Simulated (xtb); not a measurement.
xtb input (GFN2-xTB) for CH2Cl2 run as a triplet (the ground state is a closed-shell singlet):

```bash
xtb mol.xyz --gfn 2 --ohess tight --chrg 0 --uhf 2
```
mol.xyz:
```
5

Cl    -1.46113010     0.87197681    -0.00761307
C     -0.03988368    -0.15146204     0.01733518
Cl     1.47206096     0.80095600    -0.05944332
H     -0.00331308    -0.73441329     0.92049343
H     -0.00664253    -0.82303870    -0.84747658
```

Output:

```
-----------------------------------------------------------
     |                   =====================                   |
     |                           x T B                           |
     |                   =====================                   |
     |                         S. Grimme                         |
     |          Mulliken Center for Theoretical Chemistry        |
     |                    University of Bonn                     |
      -----------------------------------------------------------

   xtb is free software: you can redistribute it and/or modify it under
   the terms of the GNU Lesser General Public License as published by
   the Free Software Foundation, either version 3 of the License, or
   (at your option) any later version.

   xtb is distributed in the hope that it will be useful,
   but WITHOUT ANY WARRANTY; without even the implied warranty of
   MERCHANTABILITY or FITNESS FOR A PARTICULAR PURPOSE.  See the
   GNU Lesser General Public License for more details.

   Cite this work as:
   * C. Bannwarth, E. Caldeweyher, S. Ehlert, A. Hansen, P. Pracht,
     J. Seibert, S. Spicher, S. Grimme, WIREs Comput. Mol. Sci., 2020, 11,
     e01493. DOI: 10.1002/wcms.1493

   for GFN2-xTB:
   * C. Bannwarth, S. Ehlert and S. Grimme., J. Chem. Theory Comput., 2019,
     15, 1652-1671. DOI: 10.1021/acs.jctc.8b01176
   for GFN1-xTB:
   * S. Grimme, C. Bannwarth, P. Shushkov, J. Chem. Theory Comput., 2017,
     13, 1989-2009. DOI: 10.1021/acs.jctc.7b00118
   for GFN0-xTB:
   * P. Pracht, E. Caldeweyher, S. Ehlert, S. Grimme, ChemRxiv, 2019, preprint.
     DOI: 10.26434/chemrxiv.8326202.v1
   for GFN-FF:
   * S. Spicher and S. Grimme, Angew. Chem. Int. Ed., 2020, 59, 15665-15673.
     DOI: 10.1002/anie.202004239

   for ALPB and GBSA implicit solvation:
   * S. Ehlert, M. Stahn, S. Spicher, S. Grimme, J. Chem. Theory Comput.,
     2021, 17, 4250-4261. DOI: 10.1021/acs.jctc.1c00471

   for ddCOSMO and CPCM-X implicit solvation:
   * M. Stahn, S. Ehlert, S. Grimme, J. Phys. Chem. A,
     2023, XX, XXXX-XXXX. DOI: 10.1021/acs.jpca.3c04382

   for DFT-D4:
   * E. Caldeweyher, C. Bannwarth and S. Grimme, J. Chem. Phys., 2017,
     147, 034112. DOI: 10.1063/1.4993215
   * E. Caldeweyher, S. Ehlert, A. Hansen, H. Neugebauer, S. Spicher,
     C. Bannwarth and S. Grimme, J. Chem. Phys., 2019, 150, 154122.
     DOI: 10.1063/1.5090222
   * E. Caldeweyher, J.-M. Mewes, S. Ehlert and S. Grimme, Phys. Chem. Chem. Phys.
     2020, 22, 8499-8512. DOI: 10.1039/D0CP00502A

   for sTDA-xTB:
   * S. Grimme and C. Bannwarth, J. Chem. Phys., 2016, 145, 054103.
     DOI: 10.1063/1.4959605

   in the mass-spec context:
   * V. Asgeirsson, C. Bauer and S. Grimme, Chem. Sci., 2017, 8, 4879.
[...]

           -------------------------------------------------
          |                Geometry Summary                 |
           -------------------------------------------------

      molecular mass/u    :       84.9324926
   center of mass at/Å    :        0.1256074       0.5198351      -0.3130480
  moments of inertia/u·Å² :        0.1624119E+02   0.2957779E+03   0.3120157E+03
rotational constants/cm⁻¹ :        0.1037956E+01   0.5699423E-01   0.5402816E-01

 * 3 selected distances

     #   Z          #   Z                                           value/Å
     1  17 Cl       2   6 C                                       1.6543864 (max)
     2   6 C        4   1 H                                       1.0711731 (min)
     2   6 C        5   1 H                                       1.1070016

 * 2 distinct bonds (by element types)

   Z      Z             #   av. dist./Å        max./Å        min./Å
   1 H    6 C           2     1.0890873     1.1070016     1.0711731
   6 C   17 Cl          1     1.6543864     1.6543864     1.6543864

           -------------------------------------------------
          |               Frequency Printout                |
           -------------------------------------------------
 projected vibrational frequencies (cm⁻¹)
eigval :       -0.00    -0.00    -0.00     0.00     0.00     0.00
eigval :       74.11   138.16   242.60   434.63   874.47   914.26
eigval :     1250.14  2592.66  3142.64
 reduced masses (amu)
   1: 10.04   2: 32.94   3: 31.93   4: 34.53   5: 32.42   6: 34.07   7: 29.47   8:  3.78
   9: 17.68  10:  1.64  11: 17.25  12:  3.35  13:  2.13  14:  1.73  15:  1.84
 IR intensities (km·mol⁻¹)
   1:  1.52   2:  0.18   3:  0.34   4:  0.14   5:  0.02   6:  0.60   7:  0.22   8: 43.90
   9:  0.26  10: 18.29  11:  8.63  12: 10.58  13: 54.06  14: 53.02  15:  5.25
 Raman intensities (Ä⁴*amu⁻¹)
   1:  0.00   2:  0.00   3:  0.00   4:  0.00   5:  0.00   6:  0.00   7:  0.00   8:  0.00
   9:  0.00  10:  0.00  11:  0.00  12:  0.00  13:  0.00  14:  0.00  15:  0.00
Molecule has the following symmetry elements: (sigma)
It seems to be the Cs point group
 output can be read by thermo (or use thermo option).
 writing <g98.out> molden fake output.
 recommended (thermochemical) frequency scaling factor: 1.0
           -------------------------------------------------
          |             Thermodynamic Functions             |
           -------------------------------------------------

cs  symmetry found (for desy threshold:  0.10E+00) used in thermo

          ...................................................
          :                      SETUP                      :
          :.................................................:
          :  # frequencies                           9      :
          :  # imaginary freq.                       0      :
          :  linear?                             false      :
          :  only rotor calc.                    false      :
          :  symmetry                               cs      :
          :  rotational number                       1      :
          :  scaling factor                  1.0000000      :
          :  rotor cutoff                   50.0000000 cm⁻¹ :
          :  imag. cutoff                  -20.0000000 cm⁻¹ :
          :.................................................:

    mode    ω/cm⁻¹     T·S(HO)/kcal·mol⁻¹    T·S(FR)/kcal·mol⁻¹   T·S(vib)
   ------------------------------------------------------------------------
       1     74.11    -1.20483 ( 82.84%)    -0.93963 ( 17.16%)    -1.15932
       2    138.16    -0.84354 ( 98.31%)    -0.75529 (  1.69%)    -0.84205
       3    242.60    -0.53181 ( 99.82%)    -0.58857 (  0.18%)    -0.53191
   ------------------------------------------------------------------------

   temp. (K)  partition function   enthalpy   heat capacity  entropy
                                   cal/mol     cal/K/mol   cal/K/mol   J/K/mol
 298.15  VIB   11.6                 1473.439      8.060      9.661
         ROT  0.935E+05              888.752      2.981     25.727
         INT  0.109E+07             2362.191     11.041     35.388
         TR   0.757E+27             1481.254      4.968     39.213
         TOT                        3843.4449    16.0087    74.6013   312.1319

       T/K    H(0)-H(T)+PV         H(T)/Eh          T*S/Eh         G(T)/Eh
   ------------------------------------------------------------------------
    298.15    0.612492E-02    0.281404E-01    0.354455E-01   -0.730512E-02
   ------------------------------------------------------------------------

         :::::::::::::::::::::::::::::::::::::::::::::::::::::
         ::                  THERMODYNAMIC                  ::
         :::::::::::::::::::::::::::::::::::::::::::::::::::::
         :: total free energy         -12.119944185388 Eh   ::
         ::.................................................::
         :: total energy              -12.112639066230 Eh   ::
         :: zero point energy           0.022015455521 Eh   ::
         :: G(RRHO) w/o ZPVE           -0.029320574679 Eh   ::
         :: G(RRHO) contrib.           -0.007305119158 Eh   ::
         :::::::::::::::::::::::::::::::::::::::::::::::::::::

optimized geometry written to: xtbopt.xyz

           -------------------------------------------------
          | TOTAL ENERGY              -12.112639066230 Eh   |
          | TOTAL ENTHALPY            -12.084498691330 Eh   |
          | TOTAL FREE ENERGY         -12.119944185388 Eh   |
          | GRADIENT NORM               0.000254096611 Eh/α |
          | HOMO-LUMO GAP               5.496818996679 eV   |
           -------------------------------------------------

------------------------------------------------------------------------
------------------------------------------------------------------------
 total:
 SCF:
 ANC optimizer:
Note: The following floating-point exceptions are signalling: IEEE_UNDERFLOW_FLAG IEEE_DENORMAL
normal termination of xtb
 analytical hessian:
```

On the triplet surface one C–Cl bond breaks during the optimisation, and the freed Cl ends up next to a hydrogen. The frequencies and thermodynamic functions are those of this CH2Cl···Cl complex, not of intact dichloromethane.
